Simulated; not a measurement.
# C4H5ClO: single points with varied inputs

Aim: run C4H5ClO under a spread of inputs, and see what each costs and gives.

The runs use an electronic-structure code, Gaussian basis; the settings change from run to run.

### 1 The molecule

The geometry comes from an earlier relaxation with PBE0-D4 in a triple-zeta def2 set; it is a stationary point, not always the lowest conformer.

11 atoms, charge 0, spin multiplicity 1.

Atoms are counted from 1 here; the program's logs count them from 0.

Bond lengths: C1–C2 1.332 Å, C1–H7 1.085 Å, C1–H8 1.084 Å, C2–C3 1.478 Å, C2–C5 1.488 Å, C3–O4 1.202 Å, C3–H9 1.110 Å, C5–Cl6 1.789 Å, C5–H10 1.089 Å, C5–H11 1.088 Å. Angles: C2–C1–H7 120.6°, C2–C1–H8 122.2°, H7–C1–H8 117.2°, C1–C2–C3 118.5°, C1–C2–C5 123.9°, C3–C2–C5 117.6°, C2–C3–O4 124.1°, C2–C3–H9 114.5°, O4–C3–H9 121.4°, C2–C5–Cl6 110.6°, C2–C5–H10 110.7°, C2–C5–H11 111.7°, Cl6–C5–H10 106.3°, Cl6–C5–H11 107.0°, H10–C5–H11 110.4°.

### 2 RPBE/def2-TZVPP

Set apart from the defaults: coordinates scaled by 1.25, a grid of angular degree 11.

Input file in.yaml:

```yaml
crystal:
  periodic: [false, false, false]
  atoms:
    - {symbol: C, position_ang: [-1.704692, -0.023548, -0.742028]}
    - {symbol: C, position_ang: [-0.135728, -0.059762, -0.187778]}
    - {symbol: C, position_ang: [1.235891, -0.018493, -1.423889]}
    - {symbol: O, position_ang: [2.688790, -0.177902, -1.074628]}
    - {symbol: C, position_ang: [0.327325, -0.174539, 1.610283]}
    - {symbol: Cl, position_ang: [0.838693, 1.846159, 2.421524]}
    - {symbol: H, position_ang: [-1.965005, 0.064774, -2.070669]}
    - {symbol: H, position_ang: [-2.768510, -0.078266, 0.095460]}
    - {symbol: H, position_ang: [0.822109, 0.150044, -2.737962]}
    - {symbol: H, position_ang: [1.439206, -0.942211, 1.771690]}
    - {symbol: H, position_ang: [-0.696203, -0.657503, 2.363869]}
basis:
  gaussian: {orbitals: def2-TZVPP, final_grid: {core_spheres: 5, valence_spheres: 4, degree: 11}}
hamiltonian: {xc: {name: RPBE}}
```

Command:

```sh
$ dft run in.yaml --threads 4 --pin off --events-out ev --progress --plain --max-ram 10444MiB
```

What it wrote:

```text
Functional definition: RPBE
  name "RPBE"
  cite "Hammer, Hansen & Nørskov, Phys. Rev. B 59, 7413 (1999) doi:10.1103/PhysRevB.59.7413"
  cite "Perdew, Burke & Ernzerhof, Phys. Rev. Lett. 77, 3865 (1996) doi:10.1103/PhysRevLett.77.3865"
  parameter kappa = 0.804
  parameter beta = 0.06672455060314922
  exchange = rpbe_x(kappa = kappa, mu = beta*pi^2/3)
  correlation = pbe_c(beta = beta)
1460 factors; their error is unknown
mean field evaluation 1: about -18782.3543 eV, gradient 5.8e1 eV
mean field evaluation 2: about -18669.8202 eV, gradient 1.7e2 eV
mean field evaluation 4: about -18786.9807 eV, gradient 3.5e1 eV
mean field evaluation 8: about -18789.7034 eV, gradient 8.7e0 eV
mean field evaluation 16: about -18789.9013 eV, gradient 5.3e-1 eV
mean field -18789.90175202 eV, -690.5161531338 hartree, gradient 2.9e-5 eV, S^2 0.000000; 0 other end points of the search recorded, 0 dependent functions left out
reference -18789.90178270 eV, -690.5161542615 hartree; 27, 27 occupied and 240, 240 virtual orbitals, 1460 factors
Total energy: -18789.90178270 eV, -690.5161542615 hartree
```

Wall time 1.3 s (4 threads of Intel Xeon Platinum 8488C, shared host).

### 3 SVWN5/cc-pVTZ

Input file in.yaml:

```yaml
crystal:
  periodic: [false, false, false]
  atoms:
    - {symbol: C, position_ang: [-1.363754, -0.018838, -0.593622]}
    - {symbol: C, position_ang: [-0.108582, -0.047809, -0.150222]}
    - {symbol: C, position_ang: [0.988713, -0.014795, -1.139111]}
    - {symbol: O, position_ang: [2.151032, -0.142322, -0.859702]}
    - {symbol: C, position_ang: [0.261860, -0.139631, 1.288227]}
    - {symbol: Cl, position_ang: [0.670955, 1.476927, 1.937219]}
    - {symbol: H, position_ang: [-1.572004, 0.051819, -1.656535]}
    - {symbol: H, position_ang: [-2.214808, -0.062613, 0.076368]}
    - {symbol: H, position_ang: [0.657687, 0.120035, -2.190369]}
    - {symbol: H, position_ang: [1.151365, -0.753769, 1.417352]}
    - {symbol: H, position_ang: [-0.556962, -0.526002, 1.891095]}
basis:
  gaussian: {orbitals: cc-pVTZ}
hamiltonian: {xc: {name: SVWN5}}
```

The command is unchanged.

What it wrote:

```text
Functional definition: SVWN5
  name "SVWN5"
  cite "Dirac, Proc. Camb. Phil. Soc. 26, 376 (1930) doi:10.1017/S0305004100016108"
  cite "Slater, Phys. Rev. 81, 385 (1951) doi:10.1103/PhysRev.81.385"
  cite "Vosko, Wilk & Nusair, Can. J. Phys. 58, 1200 (1980) doi:10.1139/p80-159"
  exchange = slater_x
  correlation = vwn5_c
1396 factors; their error is unknown
mean field evaluation 1: about -18694.6103 eV, gradient 7.5e1 eV
mean field evaluation 2: about -18673.4470 eV, gradient 1.2e2 eV
mean field evaluation 4: about -18706.3452 eV, gradient 2.2e1 eV
mean field evaluation 8: about -18707.3301 eV, gradient 2.8e-1 eV
mean field evaluation 16: about -18707.2938 eV, gradient 6.2e-4 eV
mean field -18707.29379604 eV, -687.4803667451 hartree, gradient 3.4e-5 eV, S^2 0.000000; 0 other end points of the search recorded, 0 dependent functions left out
reference -18707.29383120 eV, -687.4803680375 hartree; 27, 27 occupied and 227, 227 virtual orbitals, 1396 factors
Total energy: -18707.29383120 eV, -687.4803680375 hartree
```

Wall time 1.1 s (4 threads of Intel Xeon Platinum 8488C, shared host).

### 4 r2SCANh/6-31G*

Options: multiplicity 3, D3(BJ) with three-body dispersion.

in.yaml, as its differences from that of step 3:

```diff
@@ -15,3 +15,4 @@
 basis:
-  gaussian: {orbitals: cc-pVTZ}
-hamiltonian: {xc: {name: SVWN5}}
+  gaussian: {orbitals: "6-31G*"}
+magnetization: {spin_polarized: true, initial_magnetization: 2}
+hamiltonian: {xc: {name: r2SCANh}, dispersion: d3bjatm}
```

Same command.

What it wrote, shortened:

```text
Functional definition: r2SCANh
  name "r2SCANh"
  cite "Bursch, Neugebauer, Ehlert & Grimme, J. Chem. Phys. 156, 134105 (2022) doi:10.1063/5.0086040"
  cite "Furness, Kaplan, Ning, Perdew & Sun, J. Phys. Chem. Lett. 11, 8208 (2020) doi:10.1021/acs.jpclett.0c02405"
  cite "Furness, Kaplan, Ning, Perdew & Sun, J. Phys. Chem. Lett. 11, 9248 (2020) doi:10.1021/acs.jpclett.0c03077"
  parent r2scan
[...]
1031 factors; integrals over basis functions are off by at most 1.2e-3 eV
[...]
mean field -18789.88115936 eV, -690.5153963675 hartree, gradient 3.9e-5 eV, S^2 2.040167; 3 other end points of the search recorded, 0 dependent functions left out
reference -18789.88116619 eV, -690.5153966188 hartree; 28, 26 occupied and 76, 78 virtual orbitals, 1031 factors
Total energy: -18789.96055078 eV, -690.5183139486 hartree
```

It took 4.6 s on 4 threads of Intel Xeon Platinum 8488C, shared host.

⟨S²⟩ 2.040.

### 5 wB97X-V/aug-pcseg-2

Set apart from the defaults: atoms shaken by 0.15 Å, high accuracy.

Input file in.yaml:

```yaml
crystal:
  periodic: [false, false, false]
  atoms:
    - {symbol: C, position_ang: [-1.504890, 0.001302, -0.449494]}
    - {symbol: C, position_ang: [-0.069407, -0.238610, -0.333118]}
    - {symbol: C, position_ang: [1.227786, 0.196898, -1.122095]}
    - {symbol: O, position_ang: [2.183706, -0.225735, -0.570626]}
    - {symbol: C, position_ang: [0.191552, -0.235867, 1.232643]}
    - {symbol: Cl, position_ang: [0.633030, 1.289539, 2.084729]}
    - {symbol: H, position_ang: [-1.502471, 0.101005, -1.558149]}
    - {symbol: H, position_ang: [-2.144257, 0.049758, -0.098657]}
    - {symbol: H, position_ang: [0.513223, 0.189823, -2.316739]}
    - {symbol: H, position_ang: [1.203195, -1.034518, 1.369349]}
    - {symbol: H, position_ang: [-0.419760, -0.424742, 1.764688]}
basis:
  gaussian: {orbitals: aug-pcseg-2}
hamiltonian: {xc: {name: wB97X-V}}
accuracy: high
```

Same command.

What it wrote, shortened:

```text
Functional definition: wB97X-V
  name "wB97X-V"
  cite "Mardirossian & Head-Gordon, Phys. Chem. Chem. Phys. 16, 9904 (2014) doi:10.1039/C3CP54374A"
  cite "Becke, J. Chem. Phys. 107, 8554 (1997) doi:10.1063/1.475007"
  cite "Vydrov & Van Voorhis, J. Chem. Phys. 133, 244103 (2010) doi:10.1063/1.3521275"
[...]
      + integral(e_c_pw_opposite_spin*poly(b97_u_opposite, cos0, cos1)) + vv10(b, c)
5910 factors; integrals over basis functions are off by at most 3.7e-9 eV
885 factors; integrals over basis functions are off by at most 1.9e-9 eV
[...]
mean field -18785.92223142 eV, -690.3699084494 hartree, gradient 5.1e-8 eV, S^2 0.000000; 0 other end points of the search recorded, 0 dependent functions left out
reference -18785.92223107 eV, -690.3699084362 hartree; 27, 27 occupied and 368, 368 virtual orbitals, 5910 factors
Total energy: -18785.92223107 eV, -690.3699084362 hartree
```

It took 75 s on 4 threads of Intel Xeon Platinum 8488C, shared host; peak memory 6.9 GiB.

### 6 PBE-QIDH/def2-mTZVP

Options: atoms shaken by 0.08 Å, finite nuclei, the search for lower states set to full.

Input file in.yaml:

```yaml
crystal:
  periodic: [false, false, false]
  atoms:
    - {symbol: C, position_ang: [-1.222949, -0.036400, -0.594772]}
    - {symbol: C, position_ang: [0.060307, -0.063174, -0.086843]}
    - {symbol: C, position_ang: [1.011068, -0.019147, -1.142769]}
    - {symbol: O, position_ang: [2.215664, -0.221885, -0.872413]}
    - {symbol: C, position_ang: [0.377004, -0.125589, 1.206635]}
    - {symbol: Cl, position_ang: [0.595994, 1.420427, 2.016150]}
    - {symbol: H, position_ang: [-1.499460, 0.126791, -1.669870]}
    - {symbol: H, position_ang: [-2.312363, -0.077435, -0.058437]}
    - {symbol: H, position_ang: [0.807573, 0.104771, -2.098522]}
    - {symbol: H, position_ang: [1.171906, -0.669822, 1.321581]}
    - {symbol: H, position_ang: [-0.675846, -0.656602, 1.856567]}
basis:
  gaussian: {orbitals: def2-mTZVP, nuclear_model: gaussian}
hamiltonian: {xc: {name: PBE-QIDH}}
scf: {lower_state_search: full}
```

Launched as before.

What it wrote, shortened:

```text
Functional definition: PBE-QIDH
  name "PBE-QIDH"
  cite "Brémond, Sancho-García, Pérez-Jiménez & Adamo, J. Chem. Phys. 141, 031101 (2014) doi:10.1063/1.4890314"
  cite "Perdew, Burke & Ernzerhof, Phys. Rev. Lett. 77, 3865 (1996) doi:10.1103/PhysRevLett.77.3865"
[...]
1278 factors; integrals over basis functions are off by at most 1.2e-3 eV
[...]
mean field -18772.07107685 eV, -689.8608879076 hartree, gradient 4.9e-6 eV, S^2 0.000000; 0 other end points of the search recorded, 0 dependent functions left out; unrestricted orbitals would lower it
10 core orbitals not correlated: weight in the atoms' cores, before any rotation towards them, 1.000 or more for the frozen orbitals, at most 0.000 for the correlated occupied ones
reference -18772.07108873 eV, -689.8608883441 hartree; 17, 17 occupied and 110, 110 virtual orbitals, 1278 factors
second order -27.24047425 eV of doubles, -0.00000000 eV of singles
Total energy: -18781.15124681 eV, -690.1945779989 hartree
```

Run time: 2.3 s. Hardware: 4 threads of Intel Xeon Platinum 8488C, shared host.

### 7 PBE0-DH/def2-TZVPP

Input file in.yaml:

```yaml
crystal:
  periodic: [false, false, false]
  atoms:
    - {symbol: C, position_ang: [-1.363754, -0.018838, -0.593622]}
    - {symbol: C, position_ang: [-0.108582, -0.047809, -0.150222]}
    - {symbol: C, position_ang: [0.988713, -0.014795, -1.139111]}
    - {symbol: O, position_ang: [2.151032, -0.142322, -0.859702]}
    - {symbol: C, position_ang: [0.261860, -0.139631, 1.288227]}
    - {symbol: Cl, position_ang: [0.670955, 1.476927, 1.937219]}
    - {symbol: H, position_ang: [-1.572004, 0.051819, -1.656535]}
    - {symbol: H, position_ang: [-2.214808, -0.062613, 0.076368]}
    - {symbol: H, position_ang: [0.657687, 0.120035, -2.190369]}
    - {symbol: H, position_ang: [1.151365, -0.753769, 1.417352]}
    - {symbol: H, position_ang: [-0.556962, -0.526002, 1.891095]}
basis:
  gaussian: {orbitals: def2-TZVPP}
hamiltonian: {xc: {name: PBE0-DH}}
```

Same command.

What it wrote, shortened:

```text
Functional definition: PBE0-DH
  name "PBE0-DH"
  cite "Brémond & Adamo, J. Chem. Phys. 135, 024106 (2011) doi:10.1063/1.3604569"
  cite "Perdew, Burke & Ernzerhof, Phys. Rev. Lett. 77, 3865 (1996) doi:10.1103/PhysRevLett.77.3865"
[...]
1611 factors; integrals over basis functions are off by at most 1.1e-3 eV
[...]
mean field -18784.88042516 eV, -690.3316227755 hartree, gradient 6.2e-6 eV, S^2 0.000000; 0 other end points of the search recorded, 0 dependent functions left out
10 core orbitals not correlated: weight in the atoms' cores, before any rotation towards them, 1.000 or more for the frozen orbitals, at most 0.000 for the correlated occupied ones
reference -18784.88044478 eV, -690.3316234965 hartree; 17, 17 occupied and 240, 240 virtual orbitals, 1611 factors
second order -35.58952364 eV of doubles, -0.00000000 eV of singles
Total energy: -18789.32913524 eV, -690.4951098553 hartree
```

It took 5.5 s on 4 threads of Intel Xeon Platinum 8488C, shared host; peak memory 0.77 GiB.

### 8 HSE06/6-31G

Set apart from the defaults: atoms shaken by 0.15 Å, density fitting with def2-universal-jkfit, high accuracy.

Input file in.yaml:

```yaml
crystal:
  periodic: [false, false, false]
  atoms:
    - {symbol: C, position_ang: [-1.365058, -0.021813, -0.482387]}
    - {symbol: C, position_ang: [-0.232325, 0.106641, -0.157692]}
    - {symbol: C, position_ang: [1.081733, -0.088472, -1.143127]}
    - {symbol: O, position_ang: [2.198829, -0.319723, -0.907250]}
    - {symbol: C, position_ang: [0.448542, -0.317393, 1.322692]}
    - {symbol: Cl, position_ang: [0.686803, 1.162337, 1.715241]}
    - {symbol: H, position_ang: [-1.716599, 0.192446, -1.749878]}
    - {symbol: H, position_ang: [-2.170026, -0.040757, -0.113847]}
    - {symbol: H, position_ang: [0.804770, 0.223870, -2.372969]}
    - {symbol: H, position_ang: [1.348305, -0.916245, 1.310410]}
    - {symbol: H, position_ang: [-0.347046, -0.591713, 1.795943]}
basis:
  gaussian: {orbitals: 6-31G, fitting: {mean_field: def2-universal-jkfit}}
hamiltonian: {xc: {name: HSE06}}
accuracy: high
output: {forces: true}
```

Same command.

What it wrote, shortened:

```text
Functional definition: HSE06
  name "HSE06"
  cite "Heyd, Scuseria & Ernzerhof, J. Chem. Phys. 118, 8207 (2003) doi:10.1063/1.1564060"
  cite "Krukau, Vydrov, Izmaylov & Scuseria, J. Chem. Phys. 125, 224106 (2006) doi:10.1063/1.2404663"
  cite "Heyd & Scuseria, J. Chem. Phys. 120, 7274 (2004) doi:10.1063/1.1668634"
  cite "Ernzerhof & Perdew, J. Chem. Phys. 109, 3313 (1998) doi:10.1063/1.476928"
  cite "Perdew, Burke & Ernzerhof, Phys. Rev. Lett. 77, 3865 (1996) doi:10.1103/PhysRevLett.77.3865"
  parent pbe
[...]
  # The whole range is PBE's own exchange, as in plane waves. The composition of these papers is wPBEh.
[...]
595 factors; integrals over basis functions are off by at most 8.1e-2 eV
595 factors; integrals over basis functions are off by at most 2.6e-10 eV
[...]
Atom 1 at    -0.232325     0.106641    -0.157692 Å, force    16.824333    -4.727011     3.279312 eV/Å
Atom 2 at     1.081733    -0.088472    -1.143127 Å, force    -7.337275     3.827214    -4.535387 eV/Å
Atom 3 at     2.198829    -0.319723    -0.907250 Å, force     4.215680    -1.444271     2.134300 eV/Å
Atom 4 at     0.448542    -0.317393     1.322692 Å, force    -0.348315    -4.884382    -7.907477 eV/Å
Atom 5 at     0.686803     1.162337     1.715241 Å, force     3.649225    12.515131     5.223064 eV/Å
Atom 6 at    -1.716599     0.192446    -1.749878 Å, force     1.546073    -0.543153     3.234977 eV/Å
Atom 7 at    -2.170026    -0.040757    -0.113847 Å, force   -11.481712    -0.934136     6.552196 eV/Å
Atom 8 at     0.804770     0.223870    -2.372969 Å, force     0.085427    -0.985271     2.906531 eV/Å
Atom 9 at     1.348305    -0.916245     1.310410 Å, force    -0.357412    -0.623258    -0.386070 eV/Å
Atom 10 at    -0.347046    -0.591713     1.795943 Å, force    -4.416792    -3.509305     3.346621 eV/Å
Dipole moment:    -0.574902    -0.263412    -0.019158 e Å
```

Run time: 1.5 s. Hardware: 4 threads of Intel Xeon Platinum 8488C, shared host.

Largest force 17.781 eV/Å, dipole 3.04 D.

### 9 revPBE/aug-cc-pVDZ

This run has density fitting with def2-universal-jkfit, a point charge of -1.00 e beside it, D4 dispersion.

Input file in.yaml:

```yaml
crystal:
  periodic: [false, false, false]
  atoms:
    - {symbol: C, position_ang: [-1.363754, -0.018838, -0.593622]}
    - {symbol: C, position_ang: [-0.108582, -0.047809, -0.150222]}
    - {symbol: C, position_ang: [0.988713, -0.014795, -1.139111]}
    - {symbol: O, position_ang: [2.151032, -0.142322, -0.859702]}
    - {symbol: C, position_ang: [0.261860, -0.139631, 1.288227]}
    - {symbol: Cl, position_ang: [0.670955, 1.476927, 1.937219]}
    - {symbol: H, position_ang: [-1.572004, 0.051819, -1.656535]}
    - {symbol: H, position_ang: [-2.214808, -0.062613, 0.076368]}
    - {symbol: H, position_ang: [0.657687, 0.120035, -2.190369]}
    - {symbol: H, position_ang: [1.151365, -0.753769, 1.417352]}
    - {symbol: H, position_ang: [-0.556962, -0.526002, 1.891095]}
basis:
  gaussian: {orbitals: aug-cc-pVDZ, fitting: {mean_field: def2-universal-jkfit}, point_charges: [{charge: -1.00, position_ang: [6.403, 0.593, 0.550]}]}
hamiltonian: {xc: {name: revPBE}, dispersion: d4}
```

Launched as before.

What it wrote:

```text
Functional definition: revPBE
  name "revPBE"
  cite "Zhang & Yang, Phys. Rev. Lett. 80, 890 (1998) doi:10.1103/PhysRevLett.80.890"
  cite "Perdew, Burke & Ernzerhof, Phys. Rev. Lett. 77, 3865 (1996) doi:10.1103/PhysRevLett.77.3865"
  parameter kappa = 1.245
  parameter beta = 0.06672455060314922
  exchange = pbe_x(kappa = kappa, mu = beta*pi^2/3)
  correlation = pbe_c(beta = beta)
595 factors; integrals over basis functions are off by at most 2.3e-1 eV
mean field evaluation 1: about -18777.2143 eV, gradient 8.2e1 eV
mean field evaluation 2: about -18680.5828 eV, gradient 1.8e2 eV
mean field evaluation 4: about -18790.5447 eV, gradient 4.3e1 eV
mean field evaluation 8: about -18795.0561 eV, gradient 5.1e-1 eV
mean field evaluation 16: about -18795.0549 eV, gradient 1.9e-4 eV
mean field -18795.05485989 eV, -690.7055263551 hartree, gradient 3.9e-5 eV, S^2 0.000000; 0 other end points of the search recorded, 0 dependent functions left out
reference -18795.05498083 eV, -690.7055307998 hartree; 27, 27 occupied and 160, 160 virtual orbitals, 595 factors
Total energy: -18795.89690223 eV, -690.7364708403 hartree
```

Wall time 1.4 s (4 threads of Intel Xeon Platinum 8488C, shared host).

### 10 RPA/aug-cc-pVDZ

This run has atoms shaken by 0.03 Å, a point charge of 1.00 e beside it, the search for lower states set to light.

Input file in.yaml:

```yaml
crystal:
  periodic: [false, false, false]
  atoms:
    - {symbol: C, position_ang: [-1.338651, -0.022131, -0.613350]}
    - {symbol: C, position_ang: [-0.084319, -0.028913, -0.138086]}
    - {symbol: C, position_ang: [0.979048, -0.024316, -1.126305]}
    - {symbol: O, position_ang: [2.149645, -0.171700, -0.862639]}
    - {symbol: C, position_ang: [0.216584, -0.122209, 1.322292]}
    - {symbol: Cl, position_ang: [0.710865, 1.482514, 1.946547]}
    - {symbol: H, position_ang: [-1.539186, 0.073904, -1.594229]}
    - {symbol: H, position_ang: [-2.255113, -0.036676, 0.070470]}
    - {symbol: H, position_ang: [0.720007, 0.095073, -2.227590]}
    - {symbol: H, position_ang: [1.156807, -0.753417, 1.419766]}
    - {symbol: H, position_ang: [-0.512588, -0.518990, 1.916914]}
basis:
  gaussian: {orbitals: aug-cc-pVDZ, point_charges: [{charge: 1.00, position_ang: [5.536, 0.034, -0.394]}]}
hamiltonian: {xc: {name: HF}}
correlation: {method: rpa}
scf: {lower_state_search: light}
```

Same command.

What it wrote:

```text
Functional definition: HF
  name "HF"
  cite "Fock, Z. Phys. 61, 126 (1930) doi:10.1007/BF01340294"
  parent pbe
  exchange = exact_x
  correlation = 0
1860 factors; integrals over basis functions are off by at most 5.5e-4 eV
mean field evaluation 1: about -18737.9144 eV, gradient 4.1e1 eV
mean field evaluation 2: about -18737.9460 eV, gradient 4.1e1 eV
mean field evaluation 4: about -18742.1567 eV, gradient 5.4e0 eV
mean field evaluation 8: about -18742.2512 eV, gradient 3.9e-1 eV
mean field -18742.25257359 eV, -688.7650781245 hartree, gradient 8.6e-6 eV, S^2 0.000000; 0 other end points of the search recorded, 0 dependent functions left out; unrestricted orbitals would lower it
mean field evaluation 16: about -18742.2446 eV, gradient 2.3e-1 eV
10 core orbitals not correlated: weight in the atoms' cores, before any rotation towards them, 1.000 or more for the frozen orbitals, at most 0.000 for the correlated occupied ones
reference -18742.25257359 eV, -688.7650781245 hartree; 17, 17 occupied and 160, 160 virtual orbitals, 1860 factors
Total energy: -18769.23419615 eV, -689.7566344645 hartree
```

Run time: 3.6 s. Hardware: 4 threads of Intel Xeon Platinum 8488C, shared host.

### 11 The runs in one table

| level | charge | multiplicity | geometry | functions | energy (eV) | time |
| --- | --- | --- | --- | --- | --- | --- |
| RPBE/def2-TZVPP | 0 | 1 | scaled | 267 | -18789.902 | 1.3 s |
| SVWN5/cc-pVTZ | 0 | 1 | relaxed | 254 | -18707.294 | 1.1 s |
| r2SCANh/6-31G* | 0 | 3 | relaxed | 104 | -18789.961 | 4.6 s |
| wB97X-V/aug-pcseg-2 | 0 | 1 | shaken | 395 | -18785.922 | 75 s |
| PBE-QIDH/def2-mTZVP | 0 | 1 | shaken | 137 | -18781.151 | 2.3 s |
| PBE0-DH/def2-TZVPP | 0 | 1 | relaxed | 267 | -18789.329 | 5.5 s |
| HSE06/6-31G | 0 | 1 | shaken | 68 | -18776.390 | 1.5 s |
| revPBE/aug-cc-pVDZ | 0 | 1 | relaxed, point charge | 187 | -18795.897 | 1.4 s |
| RPA/aug-cc-pVDZ | 0 | 1 | shaken, point charge | 187 | -18769.234 | 3.6 s |

### 12 Outcome

```
                                         quantity                      value
                                             runs                          9
                                         quickest       SVWN5/cc-pVTZ, 1.1 s
                                          slowest  wB97X-V/aug-pcseg-2, 75 s
spread of total energies, same state and geometry                    82.0 eV
```

What this shows: Run time spans a factor of 65, from SVWN5/cc-pVTZ to wB97X-V/aug-pcseg-2. The jobs differ in tasks and options as well as level. Total energies at one charge and spin differ by 82 eV between levels, so only differences within one level mean anything.
